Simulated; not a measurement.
Input file for the program:

Input:
```yaml
crystal:
  lattice:
    - [4.3142284876, 0.0, 0.0]
    - [-2.1571142438, 3.736231468, 0.0]
    - [0.0, 0.0, 5.9733803964]
  atoms:
    - { symbol: Te, position: [0.2848595257, 0.0, 0.3333333333] }
    - { symbol: Te, position: [0.0, 0.2848595257, 0.6666666667] }
    - { symbol: Te, position: [0.7151404743, 0.7151404743, 0.0] }
kpoints:
  mp_grid: { grid: [11, 11, 7] }
  band_path:
    path:
      - [[0.0, 0.0, 0.0], [0.5, 0.0, 0.0], [0.3333333333, 0.3333333333, 0.0], [0.0, 0.0, 0.0], [0.0, 0.0, 0.5], [0.5, 0.0, 0.5], [0.3333333333, 0.3333333333, 0.5], [0.0, 0.0, 0.5]]  # Γ-M-K-Γ-A-L-H-A
      - [[0.5, 0.0, 0.5], [0.5, 0.0, 0.0]]  # L-M
      - [[0.3333333333, 0.3333333333, 0.5], [0.3333333333, 0.3333333333, 0.0]]  # H-K
    npoints: 12
basis: { xc_grid: 2 }
hamiltonian:
  xc: pbe
  dispersion: d3bj
  pseudopotentials: { kind: paw }
scf:
  n_extra_bands: 8
  convergence: { dr2_threshold: 0.0000000001 }
  occupations: { method: gaussian, width: 0.05 }
checkpoint: { write: metal.run }
output:
  forces: true
  stress: true
  eigenvalues: true
  cutoff_correction: 700 eV
  dos:
    e_range: [-15.0, 12.0]
    de: 0.05
    nscf_kmesh: { grid: [17, 17, 11] }
    projected: { site_lists: { cell: [Te] } }
```

Output (shortened):

```
Pseudopotential: Te, paw, valence charge 16
Functional definition: PBE
Crystal: 3 atoms, lattice volume = 96.285 Å³
Basis set: ecut = 420 eV, 1885 PW (Γ), exchange–correlation on 60×60×80 points (8 copies of the dense FFT grid, shifted against one another)
Bands: 32, of which v1, the nominal top of the filled ones, is band 24 counted from 1 (23 counted from 0)
Symmetry: 6 space group operations
Space group: P3121 (ITA 152), of the structure as read, at distance tolerance 4.6e-5 Å
k-points: 94 of 847 (time reversal used)
SCF iter   1: F=—  HF=-20941.189051 eV  |F-HF|=—  |Δ(HF+E_count)|=         —  Δρ=1.65e-3  dr2=1.94e-3  ethr=1.77e-3  ⟨swp⟩=8.5  Hψ=15222  notcnv=0  defer=55
preconditioner: auto → Resta (q_TF=auto, 2.429 Å⁻¹)
SCF iter   2: F=—  HF=-20941.187085 eV  |F-HF|=—  |Δ(HF+E_count)|=   1.97e-3  Δρ=8.49e-4  dr2=4.08e-4  ethr=4.05e-6  ⟨swp⟩=2.3  Hψ=6076  notcnv=0  defer=123
SCF iter   3: F=—  HF=-20941.187315 eV  |F-HF|=—  |Δ(HF+E_count)|=   2.30e-4  Δρ=3.84e-4  dr2=9.15e-5  ethr=8.50e-7  ⟨swp⟩=2.8  Hψ=5069  notcnv=0  defer=123
SCF iter   4: F=—  HF=-20941.187395 eV  |F-HF|=—  |Δ(HF+E_count)|=   7.98e-5  Δρ=5.76e-5  dr2=2.50e-6  ethr=1.91e-7  ⟨swp⟩=2.0  Hψ=3553  notcnv=0  defer=123
SCF iter   5: F=—  HF=-20941.187396 eV  |F-HF|=—  |Δ(HF+E_count)|=   1.53e-6  Δρ=1.61e-5  dr2=1.85e-7  ethr=5.21e-9  ⟨swp⟩=2.0  Hψ=4963  notcnv=0  defer=123
SCF iter   6: F=—  HF=-20941.187396 eV  |F-HF|=—  |Δ(HF+E_count)|=   6.60e-8  Δρ=3.59e-6  dr2=1.25e-8  ethr=3.86e-10  ⟨swp⟩=2.0  Hψ=4963  notcnv=0  defer=123
SCF iter   7: F=—  HF=-20941.187396 eV  |F-HF|=—  |Δ(HF+E_count)|=   3.73e-9  Δρ=5.31e-7  dr2=2.35e-10  ethr=2.60e-11  ⟨swp⟩=2.0  Hψ=4963  notcnv=0  defer=123
SCF iter   8: F=-20941.187396 eV  HF=-20941.187396 eV  |F-HF|=1.46e-11  |Δ(HF+E_count)|=  2.15e-10  Δρ=8.70e-8  dr2=5.70e-12  ethr=1.00e-12  ⟨swp⟩=10.6  Hψ=14426  notcnv=0
SCF 1 converged in 8 iterations: F = -20941.187396 eV  dr2 = 5.70e-12
NSCF: frozen V_eff on 111 k-points
NSCF: frozen V_eff on 318 k-points
SCF converged after 8 iterations
Free energy (F): -20941.187396 eV
Harris-Foulkes:  -20941.187396 eV  (|F-HF|=1.46e-11)
Internal energy: -20941.187396 eV  (E = F + TS)
E sigma→0 (E₀):  -20941.187396 eV
Estimated correction to a cutoff of 700 eV: -0.003266 eV
Fermi energy:    9.727131 eV
--- Per-component energies (eV) ---
  E_band       = -761.792668
  E_kinetic    = 541.079652
  E_local      = -3624.110924  (includes V_loc(G=0)·N_el)
  E_nonlocal   = -931.371701
  E_hartree    = 2351.347699
  E_xc         = -372.869608
  E_vxc        = -312.273273  (∫ρ·V_xc dr)
  E_paw        = -13985.733533  (= ΣΔE_a)
  E_vpaw       = -1137.811207  (= ΣTr[D̂ρ^β])
  E_aug_tail   = -0.000641  (compensation charges beyond the density's cutoff)
  E_ewald      = -4918.157825
  E_disp       = -1.370515  (pairwise vdW)
  E_smearing   =  0.000000  (= −TS)
  E_closure    = 0.000000  (closes the sum)
  Σ components = -20941.187396   (vs F -20941.187396, Δ=0.00e0)
  [band-id]    e_kinetic+e_local+e_nonlocal+2·e_hartree+e_vxc+e_vpaw+e_augmentation_tail = -761.792696   (vs E_band -761.792668, Δ=-2.80e-5)
--- Forces (eV/Å), atoms counted from 1 ---
  atom   1  Te     0.00153667     0.00000000     0.00000000
  atom   2  Te    -0.00076833     0.00133079     0.00000000
  atom   3  Te    -0.00076833    -0.00133079     0.00000000
  max |Σ_I F_I| component: 6.94e-18 eV/Å
--- Stress (GPa, compression-positive) ---
       -0.010139       0.000000       0.000000
        0.000000      -0.010139       0.000000
        0.000000       0.000000      -0.020109
  P = ⅓ Tr σ = -0.0135 GPa (-0.135 kbar)
--- Band table (eV; the first three rows and the last of 94) ---
  k-point 0: bands = ["-27.8370", "-27.8370", "-27.7968", "-27.7968", "-27.7959", "-27.7338", "-27.6800", "-27.6800", "-27.6796", "-27.6528", "-27.6464", "-27.6464", "-27.6221", "-27.6113", "-27.6113", "-4.2216", "-0.8555", "-0.8555", "6.7430", "7.0787", …
  k-point 1: bands = ["-27.8451", "-27.8270", "-27.8007", "-27.7965", "-27.7916", "-27.7377", "-27.6813", "-27.6798", "-27.6782", "-27.6525", "-27.6467", "-27.6467", "-27.6203", "-27.6145", "-27.6088", "-4.1475", "-1.6827", "0.0063", "6.6275", "6.7730", …
  k-point 2: bands = ["-27.8506", "-27.8166", "-27.8034", "-27.7984", "-27.7844", "-27.7480", "-27.6819", "-27.6804", "-27.6765", "-27.6516", "-27.6475", "-27.6473", "-27.6172", "-27.6161", "-27.6076", "-3.9261", "-2.4258", "0.8049", "6.0547", "6.8532", …
  k-point 93: bands = ["-27.8516", "-27.8048", "-27.8010", "-27.7995", "-27.7709", "-27.7587", "-27.6844", "-27.6827", "-27.6714", "-27.6548", "-27.6469", "-27.6456", "-27.6320", "-27.6245", "-27.5944", "-2.2431", "-1.9613", "-0.8543", "4.0642", "4.3665", …
```

Cost: about 90 core-seconds (a rough figure) on shared cores.

Space group P3_121 (trigonal Se type). The cell was relaxed with PBE+D3(BJ) under the symmetry of its start. The measured gap is 0.33 eV (compiled measured gap; kind and temperature not stated; temperature not stated; as given in Manish Kothakonda, Aaron D. Kaplan, Eric B. Isaacs et al., ACS Materials Au (2022), arXiv:2208.02841), which this level misses. Spin–orbit coupling is left out wherever it is not named.

Potentials: the later of the program's two PAW sets.

The program is a plane-wave DFT code.
